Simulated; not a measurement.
**BH3 (triplet): one geometry, many settings at distance B1–H4 = 3.445 Å**

What do other methods and options give for BH3 (triplet) at this geometry, and how long do they take?

Computed with an electronic-structure code, Gaussian basis. Level: the settings change from run to run.

18 further runs of the same task are left out: 14 that didn't finish, 4 set aside as unsound or not needed.

## Step 1: What is computed

The geometry derives from a PBE0/def2-TZVP stationary point (not a proven minimum). One bond is set to the value named and the two fragments are kept rigid.

4 atoms, charge 0, spin multiplicity 3.

Atoms are counted from 1 here; the program's logs count them from 0.

Bond lengths: B1–H2 1.281 Å, B1–H3 1.186 Å. Angles: H2–B1–H3 117.7°.

## Step 2: MP2 on UHF/cc-pVDZ

Input file in.yaml:

```yaml
crystal:
  periodic: [false, false, false]
  atoms:
    - {symbol: B, position_ang: [-0.167349, 0.066370, 0.222100]}
    - {symbol: H, position_ang: [0.258961, 0.605448, -0.858839]}
    - {symbol: H, position_ang: [0.557030, 0.066314, 1.161670]}
    - {symbol: H, position_ang: [0.978970, -1.383632, -2.685041]}
basis:
  gaussian: {orbitals: cc-pVDZ}
magnetization: {spin_polarized: true, initial_magnetization: 2}
hamiltonian: {pseudopotentials: {relativity: scalar}}
correlation: {method: mp2, electrons: valence}
scf: {lower_state_search: light}
output: {forces: true}
```

Run with:

```sh
> dft run in.yaml --threads 1 --pin off --events-out ev --progress --plain --max-ram 2393MiB
```

Output:

```text
Functional definition: HF
  name "HF"
  cite "Fock, Z. Phys. 61, 126 (1930) doi:10.1007/BF01340294"
  parent pbe
  exchange = exact_x
  correlation = 0
262 factors; integrals over basis functions are off by at most 1.0e-3 eV
mean field evaluation 1: about -713.3964 eV, gradient 8.3e0 eV
mean field evaluation 2: about -713.3968 eV, gradient 8.2e0 eV
mean field evaluation 4: about -714.3918 eV, gradient 7.1e-1 eV
mean field evaluation 8: about -714.4041 eV, gradient 3.1e-3 eV
mean field -714.40408037 eV, -26.2538657132 hartree, gradient 2.9e-6 eV, S^2 2.002707; 0 other end points of the search recorded, 0 dependent functions left out
1 core orbitals not correlated: weight in the atoms' cores, before any rotation towards them, 1.000 or more for the frozen orbitals, at most 0.000 for the correlated occupied ones
reference -714.40408037 eV, -26.2538657132 hartree; 4, 2 occupied and 24, 26 virtual orbitals, 262 factors
second order -1.82192902 eV of doubles, -0.00000000 eV of singles
the calculation of the forces begins
Total energy: -716.22600940 eV, -26.3208203699 hartree
Relativity: scalar
Atom 0 at    -0.167349     0.066370     0.222100 Å, force     0.803412     0.923592    -1.748249 eV/Å
Atom 1 at     0.258961     0.605448    -0.858839 Å, force    -0.842887    -0.709642     1.145565 eV/Å
Atom 2 at     0.557030     0.066314     1.161670 Å, force     0.031460    -0.193809     0.620629 eV/Å
Atom 3 at     0.978970    -1.383632    -2.685041 Å, force     0.008016    -0.020140    -0.017944 eV/Å
Dipole moment:     0.058333     0.019150     0.019785 e Å
```

It took 0.15 s on 1 thread of Arm Neoverse V2, shared host.

From the report: ⟨S²⟩ of the determinant 2.003 (pure triplet: 2.00).

## Step 3: MRCISD+Q(2,5)/cc-pVDZ

Input file in.yaml:

```yaml
crystal:
  periodic: [false, false, false]
  atoms:
    - {symbol: B, position_ang: [-0.167349, 0.066370, 0.222100]}
    - {symbol: H, position_ang: [0.258961, 0.605448, -0.858839]}
    - {symbol: H, position_ang: [0.557030, 0.066314, 1.161670]}
    - {symbol: H, position_ang: [0.978970, -1.383632, -2.685041]}
basis:
  gaussian: {orbitals: cc-pVDZ}
magnetization: {spin_polarized: false, initial_magnetization: 2}
correlation: {method: fic_mrcisd_q, electrons: outside_noble_gas, active_space: {window: {electrons: 2, orbitals: 5}, states: [{multiplicity: 3, weights: [1, 1, 0.5, 0.5]}], root: 1}}
```

Same command.

Output:

```text
Functional definition: HF
  name "HF"
  cite "Fock, Z. Phys. 61, 126 (1930) doi:10.1007/BF01340294"
  parent pbe
  exchange = exact_x
  correlation = 0
501 factors; integrals over basis functions are off by at most 1.6e-7 eV
mean field evaluation 1: about -713.0752 eV, gradient 9.8e0 eV
mean field evaluation 2: about -713.0756 eV, gradient 9.8e0 eV
mean field evaluation 4: about -714.1887 eV, gradient 8.1e-1 eV
mean field evaluation 8: about -714.1987 eV, gradient 9.2e-4 eV
mean field -714.19870885 eV, -26.2463184491 hartree, gradient 1.7e-6 eV, S^2 2.000000; 0 other end points of the search recorded, 0 dependent functions left out
reference -714.19870885 eV, -26.2463184491 hartree; 5, 3 occupied and 24, 26 virtual orbitals, 501 factors
state -714.05139757 eV, -26.2409048592 hartree
state -712.26712283 eV, -26.1753339722 hartree
state -705.47741263 eV, -25.9258167242 hartree
state -704.85433121 eV, -25.9029189046 hartree
contracted CI cycle   1: correlation 0.00000000 eV, 0.0000000000 hartree, residual 1.19e1 eV
contracted CI cycle   2: correlation -2.40744349 eV, -0.0884719164 hartree, residual 1.80e0 eV
contracted CI cycle   3: correlation -2.47449687 eV, -0.0909360828 hartree, residual 4.60e-1 eV
contracted CI cycle   4: correlation -2.47935054 eV, -0.0911144516 hartree, residual 1.16e-1 eV
contracted CI cycle   5: correlation -2.47961587 eV, -0.0911242027 hartree, residual 2.84e-2 eV
contracted CI cycle   6: correlation -2.47963389 eV, -0.0911248648 hartree, residual 1.13e-2 eV
contracted CI cycle   7: correlation -2.47963735 eV, -0.0911249919 hartree, residual 4.53e-3 eV
contracted CI cycle   8: correlation -2.47963788 eV, -0.0911250114 hartree, residual 1.72e-3 eV
contracted CI cycle   9: correlation -2.47963794 eV, -0.0911250136 hartree, residual 5.35e-4 eV
state -714.05139757 eV, -26.2409048592 hartree; corrected -716.66531190 eV, -26.3369644392 hartree
contracted CI cycle   1: correlation 0.00000000 eV, 0.0000000000 hartree, residual 1.19e1 eV
contracted CI cycle   2: correlation -2.52267361 eV, -0.0927065454 hartree, residual 1.88e0 eV
contracted CI cycle   3: correlation -2.61302947 eV, -0.0960270618 hartree, residual 5.90e-1 eV
contracted CI cycle   4: correlation -2.62189203 eV, -0.0963527548 hartree, residual 1.76e-1 eV
contracted CI cycle   5: correlation -2.62262314 eV, -0.0963796226 hartree, residual 5.60e-2 eV
contracted CI cycle   6: correlation -2.62270135 eV, -0.0963824969 hartree, residual 2.34e-2 eV
contracted CI cycle   7: correlation -2.62271676 eV, -0.0963830632 hartree, residual 1.01e-2 eV
contracted CI cycle   8: correlation -2.62271951 eV, -0.0963831642 hartree, residual 4.30e-3 eV
contracted CI cycle   9: correlation -2.62271992 eV, -0.0963831794 hartree, residual 1.65e-3 eV
contracted CI cycle  10: correlation -2.62271999 eV, -0.0963831820 hartree, residual 6.88e-4 eV
state -712.26712283 eV, -26.1753339722 hartree; corrected -715.05766095 eV, -26.2778843564 hartree
contracted CI cycle   1: correlation 0.00000000 eV, 0.0000000000 hartree, residual 1.19e1 eV
contracted CI cycle   2: correlation -2.70814265 eV, -0.0995224067 hartree, residual 2.28e0 eV
contracted CI cycle   3: correlation -2.86906762 eV, -0.1054362904 hartree, residual 8.87e-1 eV
contracted CI cycle   4: correlation -2.89626149 eV, -0.1064356467 hartree, residual 3.75e-1 eV
contracted CI cycle   5: correlation -2.90138501 eV, -0.1066239323 hartree, residual 2.06e-1 eV
contracted CI cycle   6: correlation -2.90309862 eV, -0.1066869065 hartree, residual 1.23e-1 eV
contracted CI cycle   7: correlation -2.90370493 eV, -0.1067091880 hartree, residual 7.53e-2 eV
contracted CI cycle   8: correlation -2.90390835 eV, -0.1067166635 hartree, residual 4.12e-2 eV
contracted CI cycle   9: correlation -2.90400141 eV, -0.1067200834 hartree, residual 3.75e-2 eV
contracted CI cycle  10: correlation -2.90446535 eV, -0.1067371329 hartree, residual 2.04e-1 eV
contracted CI cycle  11: correlation -2.90376115 eV, -0.1067112541 hartree, residual 5.85e-2 eV
contracted CI cycle  12: correlation -2.90384716 eV, -0.1067144150 hartree, residual 2.28e-2 eV
contracted CI cycle  13: correlation -2.90386825 eV, -0.1067151900 hartree, residual 1.46e-2 eV
contracted CI cycle  14: correlation -2.90388220 eV, -0.1067157024 hartree, residual 1.70e-2 eV
contracted CI cycle  15: correlation -2.90393898 eV, -0.1067177893 hartree, residual 5.39e-2 eV
contracted CI cycle  16: correlation -2.90378593 eV, -0.1067121648 hartree, residual 4.26e-2 eV
contracted CI cycle  17: correlation -2.90382839 eV, -0.1067137252 hartree, residual 1.57e-2 eV
contracted CI cycle  18: correlation -2.90383590 eV, -0.1067140009 hartree, residual 8.47e-3 eV
contracted CI cycle  19: correlation -2.90383821 eV, -0.1067140860 hartree, residual 4.95e-3 eV
contracted CI cycle  20: correlation -2.90383916 eV, -0.1067141210 hartree, residual 3.50e-3 eV
contracted CI cycle  21: correlation -2.90383991 eV, -0.1067141483 hartree, residual 3.67e-3 eV
contracted CI cycle  22: correlation -2.90384068 eV, -0.1067141767 hartree, residual 3.20e-3 eV
contracted CI cycle  23: correlation -2.90384105 eV, -0.1067141904 hartree, residual 1.85e-3 eV
contracted CI cycle  24: correlation -2.90384119 eV, -0.1067141954 hartree, residual 1.22e-3 eV
contracted CI cycle  25: correlation -2.90384131 eV, -0.1067142000 hartree, residual 1.66e-3 eV
contracted CI cycle  26: correlation -2.90401436 eV, -0.1067205592 hartree, residual 1.46e0 eV
contracted CI cycle  27: correlation -2.90384097 eV, -0.1067141875 hartree, residual 1.79e-3 eV
contracted CI cycle  28: correlation -2.90384109 eV, -0.1067141919 hartree, residual 1.10e-3 eV
contracted CI cycle  29: correlation -2.90384119 eV, -0.1067141954 hartree, residual 1.39e-3 eV
contracted CI cycle  30: correlation -2.90384135 eV, -0.1067142013 hartree, residual 1.64e-3 eV
contracted CI cycle  31: correlation -2.90384145 eV, -0.1067142051 hartree, residual 9.98e-4 eV
state -705.47741263 eV, -25.9258167242 hartree; corrected -708.73898270 eV, -26.0456772137 hartree
contracted CI cycle   1: correlation 0.00000000 eV, 0.0000000000 hartree, residual 1.18e1 eV
contracted CI cycle   2: correlation -2.57885106 eV, -0.0947710285 hartree, residual 2.15e0 eV
contracted CI cycle   3: correlation -2.71348749 eV, -0.0997188260 hartree, residual 8.08e-1 eV
contracted CI cycle   4: correlation -2.73983431 eV, -0.1006870537 hartree, residual 4.56e-1 eV
contracted CI cycle   5: correlation -2.75383352 eV, -0.1012015152 hartree, residual 5.24e-1 eV
contracted CI cycle   6: correlation -2.79289823 eV, -0.1026371167 hartree, residual 1.24e0 eV
contracted CI cycle   7: correlation -2.70246559 eV, -0.0993137788 hartree, residual 1.04e0 eV
contracted CI cycle   8: correlation -2.73106592 eV, -0.1003648214 hartree, residual 4.59e-1 eV
contracted CI cycle   9: correlation -2.74033095 eV, -0.1007053049 hartree, residual 2.97e-1 eV
contracted CI cycle  10: correlation -2.74348570 eV, -0.1008212400 hartree, residual 1.57e-1 eV
contracted CI cycle  11: correlation -2.74442254 eV, -0.1008556681 hartree, residual 9.80e-2 eV
contracted CI cycle  12: correlation -2.74511892 eV, -0.1008812597 hartree, residual 1.23e-1 eV
contracted CI cycle  13: correlation -2.73232633 eV, -0.1004111406 hartree, residual 1.67e0 eV
contracted CI cycle  14: correlation -2.74347991 eV, -0.1008210270 hartree, residual 1.07e-1 eV
contracted CI cycle  15: correlation -2.74382117 eV, -0.1008335681 hartree, residual 5.16e-2 eV
contracted CI cycle  16: correlation -2.74397223 eV, -0.1008391195 hartree, residual 5.10e-2 eV
contracted CI cycle  17: correlation -2.74467558 eV, -0.1008649671 hartree, residual 2.30e-1 eV
contracted CI cycle  18: correlation -2.74368183 eV, -0.1008284477 hartree, residual 6.83e-2 eV
contracted CI cycle  19: correlation -2.74383201 eV, -0.1008339666 hartree, residual 3.37e-2 eV
contracted CI cycle  20: correlation -2.74387602 eV, -0.1008355840 hartree, residual 2.09e-2 eV
contracted CI cycle  21: correlation -2.74389696 eV, -0.1008363534 hartree, residual 1.55e-2 eV
contracted CI cycle  22: correlation -2.74392375 eV, -0.1008373378 hartree, residual 2.81e-2 eV
contracted CI cycle  23: correlation -2.74379862 eV, -0.1008327395 hartree, residual 7.47e-2 eV
contracted CI cycle  24: correlation -2.74386734 eV, -0.1008352649 hartree, residual 1.42e-2 eV
contracted CI cycle  25: correlation -2.74387437 eV, -0.1008355231 hartree, residual 7.62e-3 eV
contracted CI cycle  26: correlation -2.74387729 eV, -0.1008356306 hartree, residual 6.07e-3 eV
contracted CI cycle  27: correlation -2.74388035 eV, -0.1008357429 hartree, residual 8.74e-3 eV
contracted CI cycle  28: correlation -2.74380604 eV, -0.1008330123 hartree, residual 1.37e-1 eV
contracted CI cycle  29: correlation -2.74387356 eV, -0.1008354933 hartree, residual 7.83e-3 eV
contracted CI cycle  30: correlation -2.74387609 eV, -0.1008355864 hartree, residual 5.22e-3 eV
contracted CI cycle  31: correlation -2.74387861 eV, -0.1008356791 hartree, residual 8.42e-3 eV
contracted CI cycle  32: correlation -2.74384999 eV, -0.1008346272 hartree, residual 5.41e-2 eV
contracted CI cycle  33: correlation -2.74387204 eV, -0.1008354375 hartree, residual 6.58e-3 eV
contracted CI cycle  34: correlation -2.74387356 eV, -0.1008354933 hartree, residual 3.77e-3 eV
contracted CI cycle  35: correlation -2.74387429 eV, -0.1008355204 hartree, residual 3.31e-3 eV
contracted CI cycle  36: correlation -2.74387532 eV, -0.1008355580 hartree, residual 5.50e-3 eV
contracted CI cycle  37: correlation -2.74386677 eV, -0.1008352439 hartree, residual 2.48e-2 eV
contracted CI cycle  38: correlation -2.74387271 eV, -0.1008354621 hartree, residual 3.78e-3 eV
contracted CI cycle  39: correlation -2.74387321 eV, -0.1008354805 hartree, residual 2.12e-3 eV
contracted CI cycle  40: correlation -2.74387345 eV, -0.1008354893 hartree, residual 1.76e-3 eV
contracted CI cycle  41: correlation -2.74387367 eV, -0.1008354977 hartree, residual 2.20e-3 eV
contracted CI cycle  42: correlation -2.74387136 eV, -0.1008354127 hartree, residual 1.81e-2 eV
contracted CI cycle  43: correlation -2.74387332 eV, -0.1008354847 hartree, residual 1.73e-3 eV
contracted CI cycle  44: correlation -2.74387343 eV, -0.1008354885 hartree, residual 1.02e-3 eV
contracted CI cycle  45: correlation -2.74387348 eV, -0.1008354905 hartree, residual 8.82e-4 eV
contracted CI cycle  46: correlation -2.74387354 eV, -0.1008354929 hartree, residual 1.26e-3 eV
contracted CI cycle  47: correlation -2.74387221 eV, -0.1008354440 hartree, residual 1.81e-2 eV
contracted CI cycle  48: correlation -2.74387340 eV, -0.1008354877 hartree, residual 1.04e-3 eV
contracted CI cycle  49: correlation -2.74387344 eV, -0.1008354890 hartree, residual 5.30e-4 eV
contracted CI cycle  50: correlation -2.74387345 eV, -0.1008354894 hartree, residual 3.20e-4 eV
contracted CI cycle  51: correlation -2.74387345 eV, -0.1008354896 hartree, residual 2.07e-4 eV
contracted CI cycle  52: correlation -2.74387346 eV, -0.1008354897 hartree, residual 2.51e-4 eV
contracted CI cycle  53: correlation -2.74387330 eV, -0.1008354838 hartree, residual 1.13e-2 eV
contracted CI cycle  54: correlation -2.74387345 eV, -0.1008354895 hartree, residual 2.19e-4 eV
contracted CI cycle  55: correlation -2.74387345 eV, -0.1008354896 hartree, residual 1.13e-4 eV
contracted CI cycle  56: correlation -2.74387345 eV, -0.1008354896 hartree, residual 1.62e-4 eV
contracted CI cycle  57: correlation -2.74387342 eV, -0.1008354882 hartree, residual 3.99e-3 eV
contracted CI cycle  58: correlation -2.74387345 eV, -0.1008354895 hartree, residual 1.49e-4 eV
contracted CI cycle  59: correlation -2.74387345 eV, -0.1008354895 hartree, residual 8.40e-5 eV
contracted CI cycle  60: correlation -2.74387345 eV, -0.1008354895 hartree, residual 5.07e-5 eV
contracted CI cycle  61: correlation -2.74387345 eV, -0.1008354896 hartree, residual 3.77e-5 eV
contracted CI cycle  62: correlation -2.74387345 eV, -0.1008354896 hartree, residual 5.58e-5 eV
contracted CI cycle  63: correlation -2.74387345 eV, -0.1008354896 hartree, residual 3.50e-4 eV
contracted CI cycle  64: correlation -2.74387345 eV, -0.1008354895 hartree, residual 8.02e-5 eV
contracted CI cycle  65: correlation -2.74387345 eV, -0.1008354895 hartree, residual 4.41e-5 eV
state -704.85433121 eV, -25.9029189046 hartree; corrected -707.92288780 eV, -26.0156862793 hartree
Total energy: -715.05766095 eV, -26.2778843564 hartree
```

Run time: 1.9 s. Hardware: 1 thread of Arm Neoverse V2, shared host.

From the report: 25 determinants; active occupations (of the averaged states) 1.00, 0.33, 0.33, 0.17, 0.17.

## Step 4: HF/cc-pVDZ

Changes to in.yaml since step 3:

```diff
@@ -10,2 +10,5 @@
 magnetization: {spin_polarized: false, initial_magnetization: 2}
-correlation: {method: fic_mrcisd_q, electrons: outside_noble_gas, active_space: {window: {electrons: 2, orbitals: 5}, states: [{multiplicity: 3, weights: [1, 1, 0.5, 0.5]}], root: 1}}
+hamiltonian: {xc: hf}
+accuracy: high
+scf: {lower_state_search: full}
+output: {orbitals: {seedname: orbitals}}
```

Same command.

Output:

```text
Functional definition: HF
  name "HF"
  cite "Fock, Z. Phys. 61, 126 (1930) doi:10.1007/BF01340294"
  parent pbe
  exchange = exact_x
  correlation = 0
567 factors; integrals over basis functions are off by at most 3.0e-9 eV
mean field evaluation 1: about -713.0752 eV, gradient 9.8e0 eV
mean field evaluation 2: about -713.0756 eV, gradient 9.8e0 eV
mean field evaluation 4: about -714.1887 eV, gradient 8.1e-1 eV
mean field evaluation 8: about -714.1987 eV, gradient 9.2e-4 eV
mean field evaluation 16: about -696.7583 eV, gradient 3.7e1 eV
mean field evaluation 32: about -712.9324 eV, gradient 1.1e1 eV
mean field evaluation 64: about -714.1984 eV, gradient 1.4e-1 eV
mean field -714.19870887 eV, -26.2463184495 hartree, gradient 2.2e-8 eV, S^2 2.000000; 4 other end points of the search recorded, 0 dependent functions left out
reference -714.19870887 eV, -26.2463184495 hartree; 5, 3 occupied and 24, 26 virtual orbitals, 567 factors
Total energy: -714.19870887 eV, -26.2463184495 hartree
```

Wall time 0.21 s (1 thread of Arm Neoverse V2, shared host).

## Step 5: BCCD(T) on ROHF/cc-pVDZ

Changes to in.yaml since step 4:

```diff
@@ -8,7 +8,5 @@
 basis:
-  gaussian: {orbitals: cc-pVDZ}
+  gaussian: {orbitals: cc-pVDZ, fitting: {mean_field: def2-universal-jkfit}}
 magnetization: {spin_polarized: false, initial_magnetization: 2}
-hamiltonian: {xc: hf}
-accuracy: high
-scf: {lower_state_search: full}
-output: {orbitals: {seedname: orbitals}}
+correlation: {method: bccd_t, electrons: outside_noble_gas}
+scf: {lower_state_search: off}
```

Same command.

Output:

```text
Functional definition: HF
  name "HF"
  cite "Fock, Z. Phys. 61, 126 (1930) doi:10.1007/BF01340294"
  parent pbe
  exchange = exact_x
  correlation = 0
these checks for a lower state are left out or cut short: stability, starts, cluster_reference, orbital_swaps, neighbouring_geometries, increment
129 factors; integrals over basis functions are off by at most 6.8e-1 eV
mean field evaluation 1: about -713.0761 eV, gradient 9.8e0 eV
mean field evaluation 2: about -714.0982 eV, gradient 3.0e0 eV
mean field evaluation 4: about -714.1983 eV, gradient 2.4e-1 eV
mean field -714.19914549 eV, -26.2463344952 hartree, gradient 1.5e-6 eV, S^2 2.000000; 0 other end points of the search recorded, 0 dependent functions left out
1 core orbitals not correlated: weight in the atoms' cores, before any rotation towards them, 1.000 or more for the frozen orbitals, at most 0.000 for the correlated occupied ones
reference -714.19914549 eV, -26.2463344952 hartree; 4, 2 occupied and 24, 26 virtual orbitals, 129 factors
second order -1.82314693 eV of doubles, -0.02086094 eV of singles
cycle   1  -2.25019211 eV  change   -4.1e-1 eV  update   4.4e-2
cycle   2  -2.39358231 eV  change   -1.4e-1 eV  update   1.6e-2
cycle   3  -2.39908756 eV  change   -5.5e-3 eV  update   4.8e-3
cycle   4  -2.39975270 eV  change   -6.7e-4 eV  update   1.4e-3
cycle   5  -2.39939870 eV  change    3.5e-4 eV  update   3.7e-4
cycle   6  -2.39949265 eV  change   -9.4e-5 eV  update   1.5e-4
cycle   7  -2.39955714 eV  change   -6.4e-5 eV  update   7.2e-5
cycle   8  -2.39953199 eV  change    2.5e-5 eV  update   3.9e-5
cycle   9  -2.39952178 eV  change    1.0e-5 eV  update   2.2e-5
cycle  10  -2.39952937 eV  change   -7.6e-6 eV  update   9.9e-6
cycle  11  -2.39953120 eV  change   -1.8e-6 eV  update   4.9e-6
perturbative correction -0.03477196 eV, -0.0012778460 hartree
Total energy: -716.63344865 eV, -26.3357934863 hartree
Checks for a lower state left out: stability, starts, cluster_reference, orbital_swaps, neighbouring_geometries, increment
```

Wall time 0.21 s (1 thread of Arm Neoverse V2, shared host).

From the report: correlation -2.4343 eV; largest double amplitude 0.04.

[end of part 1 of 2]
